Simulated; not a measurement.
## Rb3Ba: what changed settings do

All trials start from this input:

```yaml
crystal:
  lattice:
    - [0.0, 5.51443, 5.51443]
    - [5.51443, 0.0, 5.51443]
    - [5.51443, 5.51443, 0.0]
  atoms:
    - { symbol: Rb, position: [0.25, 0.25, 0.25] }
    - { symbol: Rb, position: [0.75, 0.75, 0.75] }
    - { symbol: Rb, position: [0.5, 0.5, 0.5] }
    - { symbol: Ba, position: [0.0, 0.0, 0.0] }
basis:
  ecutwfc: 420
kpoints:
  mp_grid: { grid: [2, 2, 2] }
hamiltonian:
  xc: pbe
scf:
  occupations: { method: gaussian, width: 0.1 }
output:
  forces: true
  stress: true
  eigenvalues: true
```

Command:

```bash
dft run input.yaml --threads 1 --pin off --max-ram 1331MiB --backend cpu --events-out ev --progress --plain --runs-dir out
```

The run converges in 7 SCF iterations on 3 irreducible k-points: pressure -0.19 GPa, no gap.

Settings here are deliberately varied, not converged. Each trial's input is given as a difference from the reference's; energies are extrapolated to zero smearing where there is one, and pressure is positive in compression.

Trial 1 (volume scaled):

```diff
 crystal:
   lattice:
-    - [0.0, 5.51443, 5.51443]
-    - [5.51443, 0.0, 5.51443]
-    - [5.51443, 5.51443, 0.0]
+    - [0.0, 6.0184096561, 6.0184096561]
+    - [6.0184096561, 0.0, 6.0184096561]
+    - [6.0184096561, 6.0184096561, 0.0]
   atoms:
-    - { symbol: Rb, position: [0.25, 0.25, 0.25] }
+    - { symbol: Rb, position: [0.25, 0.25, 0.25], spin: 1.0 }
 basis:
-  ecutwfc: 420
+  ecutwfc: 450
 kpoints:
-  mp_grid: { grid: [2, 2, 2] }
+  mp_grid: { grid: [1, 1, 1] }
 hamiltonian:
+  pseudopotentials: { kind: nc }
 scf:
-  occupations: { method: gaussian, width: 0.1 }
+  occupations: { method: gaussian, width: 0.13 }
+  lower_state_search: "off"
 output:
+  populations: true
+magnetization:
+  spin_polarized: true
```

The run converges in 16 SCF iterations on 1 irreducible k-point: pressure -0.95 GPa (unreliable at so low a cutoff), cell moment 3.00 μB. It warns that the cutoff lies under the recommended one, 770 eV for these potentials.

Trial 2:

```diff
 basis:
-  ecutwfc: 420
+  ecutwfc: 570
```

The run converges in 6 SCF iterations on 3 irreducible k-points: energy 0.06 meV per atom below the reference, pressure -0.19 GPa, no gap.

Trial 3:

```diff
 kpoints:
-  mp_grid: { grid: [2, 2, 2] }
+  mp_grid: { grid: [1, 1, 1], shift: [0.5, 0.5, 0.5] }
 hamiltonian:
+  hubbard:
+    sites: [{ species: Rb, l: d, u_eff: 5.0 }]
+    projectors: ortho-atomic
 scf:
+  max_iter: 93
```

The program refuses the input:

```text
Error: inconsistent input (hamiltonian.hubbard.sites[].l, hamiltonian.hubbard.sites[].shell): the file of Rb doesn't list 4d, and it can't be added: PBE doesn't bind the shell 4d of the free atom, whose level lies at +0.02 eV. Type an atom or ion with it (hamiltonian.pseudopotentials.projection_atoms), take another file or name another shell
```

Next try, with these keys changed back:

```diff
 hamiltonian:
-  hubbard:
-    sites: [{ species: Rb, l: d, u_eff: 5.0 }]
-    projectors: ortho-atomic
```

The run converges in 9 SCF iterations on 1 irreducible k-point: energy 39.5 meV per atom above the reference, pressure -0.04 GPa, largest force 0.068 eV/Å, no gap.

Trial 4 (volume scaled):

```diff
 crystal:
   lattice:
-    - [0.0, 5.51443, 5.51443]
-    - [5.51443, 0.0, 5.51443]
-    - [5.51443, 5.51443, 0.0]
+    - [0.0, 5.2923844311, 5.2923844311]
+    - [5.2923844311, 0.0, 5.2923844311]
+    - [5.2923844311, 5.2923844311, 0.0]
 basis:
-  ecutwfc: 420
+  ecutwfc: 360
 hamiltonian:
-  xc: pbe
+  xc: pbesol
+  dispersion: d4
 scf:
+  lower_state_search: standard
```

The run converges in 7 SCF iterations on 3 irreducible k-points: pressure 0.00 GPa, no gap. It warns that the cutoff lies under the recommended one, 420 eV for these potentials.

Trial 5:

```diff
 crystal:
   lattice:
-    - [0.0, 5.51443, 5.51443]
-    - [5.51443, 0.0, 5.51443]
-    - [5.51443, 5.51443, 0.0]
+    - [0.0, 5.1382685885, 5.1382685885]
+    - [5.1382685885, 0.0, 5.1382685885]
+    - [5.1382685885, 5.1382685885, 0.0]
 basis:
+  precision: mixed
 hamiltonian:
-  xc: pbe
+  xc: blyp
+  dispersion: d4
 scf:
+  max_iter: 70
```

The program refuses the input:

```text
Error: YAML parse error: error: line 13 column 14: unknown variant `mixed`, expected one of auto, f64
```

Next try, with these keys changed back:

```diff
 basis:
-  precision: mixed
```

The run converges in 7 SCF iterations on 3 irreducible k-points: pressure 1.04 GPa, no gap.

Cost: 8 of the runs behind this took 3.5 to 14 s of wall time each (median 6.5 s), on one thread (processor not recorded). For example: BLYP+D4 single point, 6.2 s; PBEsol+D4 single point, 6.8 s; PBE single point (4 runs), 6.2 to 14 s each. Each time covers all that its run computed. The program was a development build.
